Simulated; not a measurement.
Computed properties of HfRh

HfRh:
```cif
data_HfRh
_chemical_formula_sum 'Hf1 Rh1'
_space_group_name_H-M_alt 'P 1'
_space_group_IT_number 1
_cell_length_a 3.27392
_cell_length_b 3.27392
_cell_length_c 3.27392
_cell_angle_alpha 90.000
_cell_angle_beta 90.000
_cell_angle_gamma 90.000
loop_
_space_group_symop_operation_xyz
  'x, y, z'
loop_
_atom_site_label
_atom_site_type_symbol
_atom_site_fract_x
_atom_site_fract_y
_atom_site_fract_z
_atom_site_occupancy
Hf1 Hf 0.00000 0.00000 0.00000 1
Rh1 Rh 0.50000 0.50000 0.50000 1
```

Space group Pm-3m (No. 221), CsCl type; conventional cell a = b = c = 3.2739 Å, α = β = γ = 90.00°.

Method: PBE in a plane-wave PAW code. Geometry: relaxed at this level of theory. Other levels are named where they apply.

### Cell and energy

- Volume per atom: 17.55 Å³
- Density: 13.32 g/cm³
- Formation energy from the elements (no fitted shifts): -818 meV/atom

### Electronic structure

- Electronic character = metallic (no gap)
- Density of states at the Fermi level = 0.98 states/eV per atom (mean over ±0.08 eV)
- Gap with spin–orbit coupling = none (metallic)

### Mechanics

- Bulk modulus (Birch–Murnaghan fit) = 174 GPa
- Pressure derivative B′ = 4.2
- Elastic constants (relaxed ions, GPa) = C11 = 187, C12 = 171, C44 = 55.0
- Mechanical stability = stable (all eigenvalues of C positive)
- Hill bulk and shear moduli = 177 and 26.4 GPa
- Young's modulus = 75.4 GPa
- Poisson's ratio = 0.43
- Debye temperature from the elastic constants = 183 K

### Phonons

- Highest zone-centre frequency: 138 cm^-1
- Zone-centre stability: no imaginary mode at Γ

### Charges

- Bader charges = Hf +1.49, Rh -1.49 e

Measured values beside these (the calculation is for a static lattice, so differences also hold thermal and zero-point effects unless the basis says static lattice):

```tsv
quantity	measured	PBE	basis and source
ΔH_f (eV/atom)	-0.99	-0.82	room temperature; 298 K; as given in Amanda Wang, Ryan Kingsbury, Matthew McDermott et al., Scientific Reports (2021), doi:10.1038/s41598-021-94550-5
```

The workflow started from a Materials Project entry (that database holds measured and hypothetical structures alike); the Crystallography Open Database files this formula in space group No. 221, but the cells were not matched. Whether it is the stable phase at ambient conditions was not checked. Symmetry was held in the PBE relaxation. The run is not spin-polarised. As this level gives no gap, shear constants depend on the k-mesh and smearing (Fermi–Dirac, 0.1 eV here). As this level gives no gap, phonon frequencies hold no LO–TO term and depend on the k-mesh and smearing (Fermi–Dirac, 0.1 eV here). The references are the lowest solids computed at this level, not always the standard phases. Spin–orbit coupling is left out wherever it is not named.

Potentials: the later of the program's two PAW sets.
